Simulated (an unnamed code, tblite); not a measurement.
**Ladder of methods for the equilibrium lattice constant a of tetradymite Bi2Se3**

Reference value: 4.143 Å (measured, temperature not stated, not corrected to a static lattice; as tabulated in Luo et al. (2012), arXiv:1308.1523).

```tsv
level (code)	value (Å)	difference (%)
GFN2-xTB (tblite)	4.137	-0.14
PBE (unnamed code)	4.190	+1.13
PBEsol-D3(BJ) (unnamed code)	4.081	-1.50
r²SCAN+rVV10 (unnamed code)	4.144	+0.02
PBE0-D4 (unnamed code)	4.103	-0.97
```

The reference's temperature isn't stated, so close values are not ranked against it.

The measured value isn't corrected to a static lattice, so vibrations enter the comparison.  Density-functional levels without +SOC have no spin–orbit coupling. GFN2-xTB: the method was fitted mainly to molecules. GFN2-xTB: the run uses a supercell at the zone centre in place of a k mesh. PBE: for a layered or molecular solid the relaxed cell lies over 5 % above the published volume, where the minimum can be shallow. PBE: the cell comes from a level without a dispersion term, which matters for the spacing of layers, chains or molecules. Cutoffs and k meshes differ between the levels. The unnamed code's density-functional and Hartree–Fock values are scalar-relativistic unless marked +SOC, with PAW data made under PBE.

Differences are worked out from the printed values.

The unnamed code is an electronic-structure program.
